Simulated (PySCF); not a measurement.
# TPSS/def2-TZVPPD run of HBS (hydrogen boron sulfide)

What is the energy change on altering one bond length of HBS (hydrogen boron sulfide) at TPSS/def2-TZVPPD? The job is set up through a Python script.

Program for the calculation: PySCF 2.14.0.

1 further run of the same task is left out (set aside as unsound or not needed). Runs told in other sessions of the task aren't counted.

### Step 1. Starting point

HBS: 3 atoms, total charge 0, spin state singlet. As SMILES, `B=S`. The shape is that of a GFN2-xTB optimisation.

Bond lengths: B1–S2 1.592 Å, B1–H3 1.144 Å. Angles: S2–B1–H3 179.9°.

### Step 2. A single-point energy at TPSS/def2-TZVPPD

The input, input.xyz:

```xyz
3

B     -0.041030    -0.016100     0.142540
S      0.395320     0.146510    -1.379660
H     -0.354300    -0.130410     1.237110
```

The input, run.py:

```python
from pyscf import gto, dft

mol = gto.Mole()
mol.atom = 'input.xyz'
mol.spin = 0
mol.basis = 'def2-tzvppd'
mol.verbose = 4
mol.max_memory = 1860
mol.charge = 0
mol.build()

ks = dft.RKS(mol, xc='tpss')
ks.grids.level = 5
ks.conv_tol = 1e-10
ks.kernel()
if not ks.converged:
    ks = ks.newton().run(ks.mo_coeff, ks.mo_occ)

e_final = ks.e_tot
print('E = %.10f Eh' % e_final)
```

Run with:

```bash
OMP_NUM_THREADS=1 python run.py
```

Standard output:

```text
PySCF version 2.14.0

[INPUT] num. atoms = 3
[INPUT] num. electrons = 22
[INPUT] charge = 0
[INPUT] spin (= nelec alpha-beta = 2S) = 0
[INPUT] symmetry False subgroup None
[INPUT] Mole.unit = angstrom
[INPUT] Symbol           X                Y                Z      unit          X                Y                Z       unit  Magmom
[INPUT]  1 B     -0.041030000000  -0.016100000000   0.142540000000 AA   -0.077535462891  -0.030424590605   0.269361561796 Bohr   0.0
[INPUT]  2 S      0.395320000000   0.146510000000  -1.379660000000 AA    0.747046531563   0.276863774510  -2.607179545017 Bohr   0.0
[INPUT]  3 H     -0.354300000000  -0.130410000000   1.237110000000 AA   -0.669529965933  -0.246439183905   2.337799085961 Bohr   0.0

nuclear repulsion = 32.0014586742696
number of shells = 37
number of NR pGTOs = 143
number of NR cGTOs = 105
basis = def2-tzvppd
ecp = {}

******** <class 'pyscf.dft.rks.RKS'> ********
method = RKS
initial guess = minao
damping factor = 0
level_shift factor = 0
DIIS = <class 'pyscf.scf.diis.CDIIS'>
diis_start_cycle = 1
diis_space = 8
diis_damp = 0
SCF conv_tol = 1e-10
SCF conv_tol_grad = None
SCF max_cycles = 50
direct_scf = True
direct_scf_tol = 1e-13
XC library pyscf.dft.libxc version 7.0.0
    S. Lehtola, C. Steigemann, M. J.T. Oliveira, and M. A.L. Marques.,  SoftwareX 7, 1–5 (2018)
XC functionals = tpss
    J. Tao, J. P. Perdew, V. N. Staroverov, and G. E. Scuseria.,  Phys. Rev. Lett. 91, 146401 (2003)
    J. Tao, J. P. Perdew, V. N. Staroverov, and G. E. Scuseria.,  Phys. Rev. Lett. 91, 146401 (2003)
radial grids:
    Treutler-Ahlrichs [JCP 102, 346 (1995); DOI:10.1063/1.469408] (M4) radial grids

becke partition: Becke, JCP 88, 2547 (1988); DOI:10.1063/1.454033
pruning grids: <function nwchem_prune>
grids dens level: 5
symmetrized grids: False
atomic radii adjust function: <function treutler_atomic_radii_adjust>
small_rho_cutoff = 0
Set gradient conv threshold to 1e-05
Initial guess from minao.
tot grids = 109752
init E= -423.777166043471
  HOMO = -0.330130216126321  LUMO = -0.108374286662443  gap/eV = 6.03429
cycle= 1 E= -423.683708623871  delta_E= 0.0935  |g|= 0.259  |ddm|= 1.46
  HOMO = -0.226993162168188  LUMO = -0.0469112836359999  gap/eV = 4.90028
cycle= 2 E= -423.68133110228  delta_E= 0.00238  |g|= 0.278  |ddm|= 0.529
  HOMO = -0.276378263798099  LUMO = -0.0703188510167749  gap/eV = 5.60716
cycle= 3 E= -423.70083260285  delta_E= -0.0195  |g|= 0.079  |ddm|= 0.292
  HOMO = -0.273990485634504  LUMO = -0.0736402102335725  gap/eV = 5.45181
cycle= 4 E= -423.701365929343  delta_E= -0.000533  |g|= 0.0615  |ddm|= 0.0959
  HOMO = -0.274613486755269  LUMO = -0.0719054777206854  gap/eV = 5.51597
cycle= 5 E= -423.702658338221  delta_E= -0.00129  |g|= 0.00324  |ddm|= 0.0455
  HOMO = -0.274609516638608  LUMO = -0.0719988791874589  gap/eV = 5.51332
cycle= 6 E= -423.702661838274  delta_E= -3.5e-06  |g|= 0.000171  |ddm|= 0.0032
  HOMO = -0.274585731995686  LUMO = -0.0719673669868263  gap/eV = 5.51353
cycle= 7 E= -423.702661845455  delta_E= -7.18e-09  |g|= 4.49e-05  |ddm|= 0.000297
  HOMO = -0.274594339763243  LUMO = -0.0719768795973802  gap/eV = 5.51350
cycle= 8 E= -423.702661845952  delta_E= -4.97e-10  |g|= 4.66e-06  |ddm|= 5.43e-05
  HOMO = -0.274593484910339  LUMO = -0.0719759970187667  gap/eV = 5.51350
cycle= 9 E= -423.702661845959  delta_E= -6.25e-12  |g|= 2.08e-06  |ddm|= 8.9e-06
  HOMO = -0.274593411090219  LUMO = -0.0719760734896  gap/eV = 5.51350
Extra cycle  E= -423.702661845956  delta_E= 2.84e-12  |g|= 3.29e-06  |ddm|= 3.54e-06
converged SCF energy = -423.702661845956
E = -423.7026618460 Eh
```

Wall time 17 s (1 thread of Arm Neoverse V1, shared host); peak memory 0.56 GiB.

### Step 3. The distorted shape at the same level

The input, input.py:

```python
from pyscf import gto, dft

system = gto.M(
    atom='B 0.005967 0.001049 -0.021667; S 0.442317 0.163659 -1.543867; H -0.354300 -0.130410 1.237110',
    verbose=3,
    basis='def2-tzvppd',
    max_memory=1860,
)

mf = dft.RKS(system, xc='tpss')
mf.conv_tol = 1e-10
mf.grids.level = 5
mf.kernel()
if not mf.converged:
    mf = mf.newton().run(mf.mo_coeff, mf.mo_occ)

energy = mf.e_tot
print('Final energy', energy)
```

Run with:

```bash
OMP_NUM_THREADS=1 python input.py
```

Standard output:

```text
converged SCF energy = -423.695160007853
Final energy -423.6951600078532
```

Wall time 17 s (1 thread of Arm Neoverse V1, shared host); peak memory 0.56 GiB.

### Step 4. Outcome

At TPSS/def2-TZVPPD:

| quantity | value |
| --- | --- |
| first shape: total energy | -423.70266 Eh |
| first shape: dipole moment | 1.33 D |
| first shape: HOMO energy | -7.47 eV |
| first shape: LUMO energy | -1.96 eV |
| first shape: HOMO–LUMO gap | 5.51 eV |
| distorted shape: total energy | -423.69516 Eh |
| distorted shape: dipole moment | 1.25 D |
| distorted shape: HOMO energy | -7.51 eV |
| distorted shape: LUMO energy | -1.97 eV |
| distorted shape: HOMO–LUMO gap | 5.54 eV |
| energy change with the B1–H3 bond stretched from 1.144 to 1.316 Å | 0.204 eV |

**Reading.** With the B1–H3 bond stretched from 1.144 to 1.316 Å the energy rises by 0.20 eV (19.7 kJ/mol). The first shape isn't relaxed at this level, so the change isn't measured from a minimum.
